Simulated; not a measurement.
Nb (bcc (W type)): measured values beside static-lattice DFT from the program (plane waves, PAW), each functional on its own relaxed cell.

Basis and source of the measured values:
- a, V: static lattice; 0 K; static lattice: zero-point anharmonic expansion removed; as given in Daniel Mejia-Rodriguez, S. B. Trickey, Physical review. B. (2018), arXiv:1807.09216
- B₀: static lattice; 0 K; 0 K value with the zero-point phonon effect removed; as given in Daniel Mejia-Rodriguez, S. B. Trickey, Physical review. B. (2018), arXiv:1807.09216
- C11, C12, C44: 0 K or low temperature; 4 K; as given in Rui Wang, Xiaoxiao Ma, Linfeng Zhang et al., Physical Review Materials (2022), arXiv:2209.12322

| quantity | measured | LDA | PBE | PBEsol | r²SCAN |
|---|---|---|---|---|---|
| a (Å) | 3.294 | 3.248 | 3.309 | 3.270 | (withheld) |
| V (Å³/atom) | 17.87 | 17.13 | 18.11 | 17.48 | (withheld) |
| B₀ (GPa) | 173 | 188 | 168 | 181 | (withheld) |
| C11 (GPa) | 253 | 276 | – | 265 | (withheld) |
| C12 (GPa) | 133 | 148 | – | 142 | (withheld) |
| C44 (GPa) | 30.8 | 10.7 | – | 15.7 | (withheld) |

Some entries are withheld; supply them.


- a (Å), r²SCAN: 3.302
- V (Å³/atom), r²SCAN: 18.01
- B₀ (GPa), r²SCAN: 172
- C11 (GPa), r²SCAN: 252
- C12 (GPa), r²SCAN: 137
- C44 (GPa), r²SCAN: 11.8

Errors where the measurement is reduced to the static lattice: a: LDA -1.4 %, PBE 0.5 %, PBEsol -0.7 %, r²SCAN 0.3 %; V: LDA -4.2 %, PBE 1.4 %, PBEsol -2.2 %, r²SCAN 0.8 %; B₀: LDA 8.3 %, PBE -2.9 %, PBEsol 4.5 %, r²SCAN -0.5 %.

Where the basis is not the static lattice, differences also hold thermal and zero-point effects, which the calculations leave out.

All cells were relaxed under the symmetry of their starts (and spin orders); stability against distortions was not tested throughout. Named crystals with no word on spin ran without spin polarisation. Scalar-relativistic: spin–orbit coupling is off unless named, which matters more the heavier the elements.

Potentials: the earlier of the program's two PAW sets. The files were generated under PBE; for other functionals the program regenerates the frozen cores, and for LDA and PBEsol the local potential too.

The program is a plane-wave DFT code.
